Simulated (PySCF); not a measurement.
The 15-electron isoelectronic series, spin-free X2C

All values are computed (PySCF 2.14, energy differences of UHF-based or UKS calculations, no spin-orbit coupling). Each ion has its own even-tempered basis scaled to its charge (22s15p6d5f for the first); frozen: 1s2. Ionisation energies in eV, correlation energies of the ion in mhartree.

```json
{"ion": "P", "configuration": "[Ne] 3s2 3p3 (4S)", "UHF": "9.909", "LDA": "10.566", "PBE": "10.478", "PBE0": "10.519", "r2SCAN": "10.621", "MP2 (outer shells)": "10.329", "CCSD (outer shells)": "n/a", "E_corr MP2": "-392.1", "NIST (with spin-orbit, Breit and QED)": "10.487"}
{"ion": "Ti(7+)", "configuration": "[Ne] 3s2 3p3 (4S)", "UHF": "168.41", "LDA": "169.19", "PBE": "169.11", "PBE0": "169.22", "r2SCAN": "169.55", "MP2 (outer shells)": "168.98", "CCSD (outer shells)": "168.85", "E_corr MP2": "-444.5", "NIST (with spin-orbit, Breit and QED)": "170.5 ± 0.4 (s)"}
{"ion": "Cu(14+)", "configuration": "[Ne] 3s2 3p3 (4S)", "UHF": "480.26", "LDA": "481.05", "PBE": "481.05", "PBE0": "481.18", "r2SCAN": "481.63", "MP2 (outer shells)": "480.82", "CCSD (outer shells)": "480.64", "E_corr MP2": "-468.0", "NIST (with spin-orbit, Breit and QED)": "483.1 ± 0.9 (s)"}
{"ion": "Kr(21+)", "configuration": "[Ne] 3s2 3p3 (4S)", "UHF": "943.89", "LDA": "944.62", "PBE": "944.74", "PBE0": "944.88", "r2SCAN": "945.45", "MP2 (outer shells)": "944.46", "CCSD (outer shells)": "944.27", "E_corr MP2": "-490.1", "NIST (with spin-orbit, Breit and QED)": "945 ± 3 (s)"}
{"ion": "Ru(29+)", "configuration": "[Ne] 3s2 3p3 (4S)", "UHF": "1661.9", "LDA": "1662.5", "PBE": "1662.8", "PBE0": "1662.9", "r2SCAN": "1663.6", "MP2 (outer shells)": "1662.4", "CCSD (outer shells)": "1662.2", "E_corr MP2": "-501.3", "NIST (with spin-orbit, Breit and QED)": "1659 ± 6 (s)"}
{"ion": "Sb(36+)", "configuration": "[Ne] 3s2 3p3 (4S)", "UHF": "2458.1", "LDA": "2458.5", "PBE": "2458.9", "PBE0": "2459.1", "r2SCAN": "2459.9", "MP2 (outer shells)": "2458.6", "CCSD (outer shells)": "2458.4", "E_corr MP2": "-516.0", "NIST (with spin-orbit, Breit and QED)": "2428 ± 5 (t)"}
{"ion": "Ce(43+)", "configuration": "[Ne] 3s2 3p3 (4S)", "UHF": "3415.0", "LDA": "3415.2", "PBE": "3415.9", "PBE0": "3416.0", "r2SCAN": "3417.0", "MP2 (outer shells)": "3415.6", "CCSD (outer shells)": "3415.4", "E_corr MP2": "-524.5", "NIST (with spin-orbit, Breit and QED)": "3366 ± 4 (t)"}
{"ion": "Tb(50+)", "configuration": "[Ne] 3s2 3p3 (4S)", "UHF": "4537.6", "LDA": "4537.5", "PBE": "4538.3", "PBE0": "4538.5", "r2SCAN": "4539.6", "MP2 (outer shells)": "4538.2", "CCSD (outer shells)": "4538.0", "E_corr MP2": "-538.4", "NIST (with spin-orbit, Breit and QED)": "4460 ± 4 (t)"}
{"ion": "Hf(57+)", "configuration": "[Ne] 3s2 3p3 (4S)", "UHF": "5831.6", "LDA": "5831.1", "PBE": "5832.2", "PBE0": "5832.4", "r2SCAN": "5833.6", "MP2 (outer shells)": "5832.2", "CCSD (outer shells)": "5832.1", "E_corr MP2": "-552.3", "NIST (with spin-orbit, Breit and QED)": "5713 ± 6 (t)"}
{"ion": "Au(64+)", "configuration": "[Ne] 3s2 3p3 (4S)", "UHF": "7304.2", "LDA": "7303.4", "PBE": "7304.7", "PBE0": "7304.9", "r2SCAN": "7306.4", "MP2 (outer shells)": "7304.9", "CCSD (outer shells)": "7304.8", "E_corr MP2": "-562.9", "NIST (with spin-orbit, Breit and QED)": "7130 ± 24 (t)"}
{"ion": "Rn(71+)", "configuration": "[Ne] 3s2 3p3 (4S)", "UHF": "8963.8", "LDA": "8962.5", "PBE": "8964.1", "PBE0": "8964.4", "r2SCAN": "8966.1", "MP2 (outer shells)": "8964.6", "CCSD (outer shells)": "8964.6", "E_corr MP2": "-587.6", "NIST (with spin-orbit, Breit and QED)": "8710 ± 60 (t)"}
{"ion": "Np(78+)", "configuration": "[Ne] 3s2 3p3 (4S)", "UHF": "10820.5", "LDA": "10818.7", "PBE": "10820.7", "PBE0": "10821.0", "r2SCAN": "10822.9", "MP2 (outer shells)": "10821.3", "CCSD (outer shells)": "10821.3", "E_corr MP2": "-589.1", "NIST (with spin-orbit, Breit and QED)": "10470 ± 120 (t)"}
{"ion": "Fm(85+)", "configuration": "[Ne] 3s2 3p3 (4S)", "UHF": "12886.2", "LDA": "12883.8", "PBE": "12886.1", "PBE0": "12886.5", "r2SCAN": "12888.7", "MP2 (outer shells)": "12887.1", "CCSD (outer shells)": "12887.1", "E_corr MP2": "-614.1", "NIST (with spin-orbit, Breit and QED)": "12390 ± 220 (t)"}
{"ion": "Bh(92+)", "configuration": "[Ne] 3s2 3p3 (4S)", "UHF": "15175.0", "LDA": "15172.0", "PBE": "15174.7", "PBE0": "15175.1", "r2SCAN": "15177.7", "MP2 (outer shells)": "15176.0", "CCSD (outer shells)": "15176.0", "E_corr MP2": "-632.3", "NIST (with spin-orbit, Breit and QED)": "14500 ± 400 (t)"}
```

Each ion has its own basis, so a series isn't perfectly smooth.

NIST values marked (s) are semi-empirical, (t) theoretical. Open shells are high-spin determinants of the terms that Hund's rules give; for the heavier ions, far from LS coupling, these are not the ground levels.

Spin-orbit coupling of the open shells is absent from the calculated values and included in NIST's; it grows fast with Z.
